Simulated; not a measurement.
W (bcc (W type)): measured values beside static-lattice DFT from the program (plane waves, PAW), each functional on its own relaxed cell.

Basis and source of the measured values:
- a, V: static lattice; 0 K; static lattice: zero-point anharmonic expansion removed; as given in Daniel Mejia-Rodriguez, S. B. Trickey, Physical review. B. (2018), arXiv:1807.09216
- B₀: static lattice; 0 K; zero-point energy and finite temperature contributions removed; as given in Vázquez-Parga, Fernández-Martínez, Viñes, J. Chem. Theory Comput. (2023), doi:10.1021/acs.jctc.3c00612
- C11, C12, C44: 0 K or low temperature; 0 K; extrapolated to 0 K; zero-point effects included; as given in Rui Wang, Xiaoxiao Ma, Linfeng Zhang et al., Physical Review Materials (2022), arXiv:2209.12322

```csv
quantity,measured,LDA,PBE,PBEsol,r²SCAN
a (Å),…,3.136,3.184,3.155,3.169
V (Å³/atom),…,15.42,16.14,15.70,15.91
B₀ (GPa),…,335,304,324,319
C11 (GPa),…,567,–,548,556
C12 (GPa),…,219,–,211,203
C44 (GPa),…,150,–,150,151
```

**Question.** Complete the blanks.

**Answer.** 
- a (Å), measured: 3.160
- V (Å³/atom), measured: 15.78
- B₀ (GPa), measured: 312
- C11 (GPa), measured: 533
- C12 (GPa), measured: 205
- C44 (GPa), measured: 163

Errors where the measurement is reduced to the static lattice: a: LDA -0.8 %, PBE 0.8 %, PBEsol -0.2 %, r²SCAN 0.3 %; V: LDA -2.2 %, PBE 2.3 %, PBEsol -0.5 %, r²SCAN 0.9 %; B₀: LDA 7.4 %, PBE -2.7 %, PBEsol 3.9 %, r²SCAN 2.2 %.

Where the basis is not the static lattice, differences also hold thermal and zero-point effects, which the calculations leave out.

All cells were relaxed under the symmetry of their starts (and spin orders); stability against distortions was not tested throughout. Rows with no word on spin ran without spin polarisation. Spin–orbit coupling is left out wherever it is not named.

Potentials: the earlier of the program's two PAW sets. The files were generated under PBE; for other functionals the program regenerates the frozen cores, and for LDA and PBEsol the local potential too.

The program is a plane-wave DFT code.
